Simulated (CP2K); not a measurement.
# CS (carbon monosulfide) at SVWN5/cc-pVTZ

Aim: the vertical ionisation energy of CS (carbon monosulfide) at SVWN5/cc-pVTZ, from 2 runs. 

The calculation is run with CP2K 2026.2.

5 further runs of the same task are left out: 4 that didn't finish, 1 set aside as unsound or not needed.

**The experiment to reproduce.**

NIST CCCBDB quotes, for the gas: dipole moment 1.98 D.

The runs below are set against these values where they give the same quantity.

### Step 1. The molecule

CS has 2 atoms, charge 0, and is taken as a singlet. As SMILES, `[C-]#[S+]`. Geometry: the measured bond length.

Bond lengths: C1–S2 1.535 Å.

### Step 2. A single-point energy at SVWN5/cc-pVTZ

molecule.xyz

```xyz
2

C      0.000000     0.000000     0.000000
S      0.000000     0.000000     1.534941
```

molecule.inp

```
&GLOBAL
  PROJECT molecule
  RUN_TYPE ENERGY
  PRINT_LEVEL MEDIUM
&END GLOBAL

&FORCE_EVAL
  METHOD Quickstep
  &DFT
    BASIS_SET_FILE_NAME ./cc_pvtz.basis
    POTENTIAL_FILE_NAME POTENTIAL
    ! Quickstep
    &QS
      METHOD GAPW
      EPS_DEFAULT 1.0E-10
    &END QS
    ! real-space grids
    &MGRID
      CUTOFF 280
      REL_CUTOFF 50
      NGRIDS 4
    &END MGRID
    ! cluster boundary conditions
    &POISSON
      PERIODIC NONE
      POISSON_SOLVER MULTIPOLE
    &END POISSON
    ! SCF settings
    &SCF
      SCF_GUESS ATOMIC
      EPS_SCF 1.0E-07
      MAX_SCF 150
      ADDED_MOS 5
      &DIAGONALIZATION
        ALGORITHM STANDARD
      &END DIAGONALIZATION
      &MIXING
        METHOD PULAY_MIXING
        ALPHA 0.3
        NBUFFER 4
      &END MIXING
    &END SCF
    &XC
      &XC_FUNCTIONAL
        &LDA_X
        &END LDA_X
        &LDA_C_VWN
        &END LDA_C_VWN
      &END XC_FUNCTIONAL
    &END XC
    ! extra output
    &PRINT
      &MOMENTS
        PERIODIC F
        REFERENCE COM
        MAX_MOMENT 1
      &END MOMENTS
      &MO ON
        ENERGIES T
        OCCUPATION_NUMBERS T
        NDIGITS 6
        &EACH
          QS_SCF 0
        &END EACH
        ADD_LAST NUMERIC
      &END MO
      &LOWDIN ON
      &END LOWDIN
      &HIRSHFELD OFF
      &END HIRSHFELD
    &END PRINT
  &END DFT
  &SUBSYS
    &CELL
      ABC 7 7 8.5
      PERIODIC NONE
    &END CELL
    &TOPOLOGY
      COORD_FILE_NAME molecule.xyz
      COORD_FILE_FORMAT XYZ
      &CENTER_COORDINATES
      &END CENTER_COORDINATES
    &END TOPOLOGY
    &KIND C
      BASIS_SET cc-pVTZ
      POTENTIAL ALL
      LEBEDEV_GRID 194
      RADIAL_GRID 100
    &END KIND
    &KIND S
      BASIS_SET cc-pVTZ
      POTENTIAL ALL
      LEBEDEV_GRID 194
      RADIAL_GRID 100
    &END KIND
  &END SUBSYS
&END FORCE_EVAL
```

Run with:

```sh
OMP_NUM_THREADS=1 cp2k.psmp -i molecule.inp > molecule.out 2>&1
```

Standard output:

```text
CP2K| version string:                                       CP2K version 2026.2
[...]
 GLOBAL| Method name                                                        CP2K
[...]
 GLOBAL| Run type                                                         ENERGY
[...]
 DFT| Spin restricted Kohn-Sham (RKS) calculation                            RKS
 DFT| Multiplicity                                                             1
[...]
 DFT| Charge                                                                   0
[...]
 FUNCTIONAL| LDA_X:
[...]
 FUNCTIONAL| LDA_C_VWN:
[...]
 QS| Method:                                                                GAPW
[...]
 QS| Density cutoff [a.u.]:                                                140.0
[...]
 QS| Relative density cutoff [a.u.]:                                        25.0
[...]
                             - Atoms:                                          2
[...]
                             - Spherical basis functions:                     64
[...]
 Number of electrons:                                                         22
[...]
     1 NoMix/Diag. 0.30E+00    0.3     0.98675416      -434.7080381806 -4.35E+02
[...]
    28 Pulay/Diag. 0.30E+00    0.3     0.00000001      -434.5186243774  4.26E-08
  *** SCF run converged in    28 steps ***
[...]
  Overlap energy of the core charge distribution:               0.00000357317980
  Self energy of the core charge distribution:               -201.05623874789126
  Core Hamiltonian energy:                                   -235.91051896909812
  Hartree energy:                                              35.45716708566751
  Exchange-correlation energy:                                 -5.12187521842968
[...]
                     Mulliken Population Analysis
 #  Atom  Element  Kind  Atomic population                           Net charge
       1     C        1          6.182296                             -0.182296
       2     S        2         15.817704                              0.182296
 # Total charge                             22.000000                  0.000000
[...]
  Dipole moment [Debye]
    X=  0.5814796E-10 Y=  0.5819204E-10 Z=  0.2016594E+01  Total=      2.0165939
 ENERGY| Total FORCE_EVAL ( QS ) energy [hartree]           -434.518624377417211
[...]
```

It took 8.7 s on 1 thread of Arm Neoverse V1, shared host; peak memory 0.38 GiB.

### Step 3. The doublet cation

calc.inp

```
&GLOBAL
  PROJECT calc
  RUN_TYPE ENERGY
  PRINT_LEVEL MEDIUM
&END
&FORCE_EVAL
  METHOD QS
  &DFT
    BASIS_SET_FILE_NAME ./cc_pvtz.basis
    POTENTIAL_FILE_NAME POTENTIAL
    CHARGE 1
    MULTIPLICITY 2
    UNRESTRICTED_KOHN_SHAM T
    # Quickstep
    &QS
      METHOD GAPW
      EPS_DEFAULT 1.0E-10
    &END
    &MGRID
      CUTOFF 280
      REL_CUTOFF 50
      NGRIDS 4
    &END
    # no periodic images
    &POISSON
      PERIODIC NONE
      POISSON_SOLVER MULTIPOLE
    &END
    # SCF settings
    &SCF
      SCF_GUESS ATOMIC
      EPS_SCF 1.0E-06
      MAX_SCF 50
      &OT ON
        MINIMIZER DIIS
        PRECONDITIONER FULL_ALL
      &END
      &OUTER_SCF
        EPS_SCF 1.0E-06
        MAX_SCF 8
      &END
    &END
    &XC
      &XC_FUNCTIONAL
        &LDA_X
        &END
        &LDA_C_VWN
        &END
      &END
    &END
    &PRINT
      &MOMENTS
        PERIODIC F
        REFERENCE COM
        MAX_MOMENT 1
      &END
      &MO_CUBES
        NLUMO 1
        NHOMO -1
        WRITE_CUBE F
      &END
      &LOWDIN ON
      &END
      &HIRSHFELD OFF
      &END
    &END
  &END
  &SUBSYS
    &CELL
      ABC [angstrom] 7 7 8.5
      PERIODIC NONE
    &END
    &COORD
      C      0.000000     0.000000     0.000000
      S      0.000000     0.000000     1.534941
    &END
    &TOPOLOGY
      &CENTER_COORDINATES
      &END
    &END
    &KIND C
      BASIS_SET cc-pVTZ
      POTENTIAL ALL
      LEBEDEV_GRID 194
      RADIAL_GRID 100
    &END
    &KIND S
      BASIS_SET cc-pVTZ
      POTENTIAL ALL
      LEBEDEV_GRID 194
      RADIAL_GRID 100
    &END
  &END
&END
```

Run with:

```sh
OMP_NUM_THREADS=1 cp2k.psmp -i calc.inp -o calc.out
```

Standard output:

```text
CP2K| version string:                                       CP2K version 2026.2
[...]
 GLOBAL| Method name                                                        CP2K
[...]
 GLOBAL| Run type                                                         ENERGY
[...]
 DFT| Spin unrestricted (spin-polarized) Kohn-Sham calculation               UKS
 DFT| Multiplicity                                                             2
[...]
 DFT| Charge                                                                   1
[...]
 FUNCTIONAL| LDA_X:
[...]
 FUNCTIONAL| LDA_C_VWN:
[...]
 QS| Method:                                                                GAPW
[...]
 QS| Density cutoff [a.u.]:                                                140.0
[...]
 QS| Relative density cutoff [a.u.]:                                        25.0
[...]
                             - Atoms:                                          2
[...]
                             - Spherical basis functions:                     64
[...]
 Number of electrons:                                                         11
[...]
     1 OT DIIS     0.15E+00    0.5     0.30885095      -406.7393340845 -4.07E+02
[...]
    15 OT DIIS     0.15E+00    0.5     0.00000088      -434.0989996110 -2.88E-09
  *** SCF run converged in    15 steps ***
[...]
  Overlap energy of the core charge distribution:               0.00000357317980
  Self energy of the core charge distribution:               -201.05623874789126
  Core Hamiltonian energy:                                   -236.21397708129444
  Hartree energy:                                              35.92571573495010
  Exchange-correlation energy:                                 -4.81297297837448
[...]
                     Mulliken Population Analysis
 #  Atom  Element  Kind  Atomic population (alpha,beta) Net charge  Spin moment
       1     C        1         3.361530     2.298224     0.340246     1.063306
       2     S        2         7.638470     7.701776     0.659754    -0.063306
 # Total charge and spin       11.000000    10.000000     1.000000     1.000000
[...]
  Dipole moment [Debye]
    X=  0.5896595E-06 Y= -0.1399218E-04 Z= -0.5431138E+00  Total=      0.5431138
[...]
 HOMO - LUMO gap [eV] :    1.685918
 ENERGY| Total FORCE_EVAL ( QS ) energy [hartree]           -434.098999610976307
[...]
```

Run time: 35 s. Hardware: 1 thread of Arm Neoverse V1, shared host; peak memory 0.33 GiB.

### Step 4. Results

Level: SVWN5/cc-pVTZ.

| quantity | value |
| --- | --- |
| singlet CS: total energy | -434.51862 Eh |
| singlet CS: dipole moment | 2.02 D |
| singlet CS: HOMO energy | -7.27 eV |
| singlet CS: LUMO energy | -3.39 eV |
| singlet CS: HOMO–LUMO gap | 3.88 eV |
| doublet cation: total energy | -434.09900 Eh |
| doublet cation: HOMO energy (highest over α and β) | -17.08 eV |
| doublet cation: LUMO energy (lowest over α and β) | -15.40 eV |
| doublet cation: ⟨S²⟩ | 0.781 |
| vertical ionisation energy (to the doublet cation) | 11.419 eV |

In words: Removing an electron at fixed nuclei costs 11.42 eV (1102 kJ/mol). −ε(HOMO) before ionisation, 7.27 eV, is 4.15 eV below this ionisation energy. At SVWN5/cc-pVTZ: Experiment gives 1.98 D for the dipole moment (NIST CCCBDB), so the computed value is 0.04 D (1.8 %) too high.
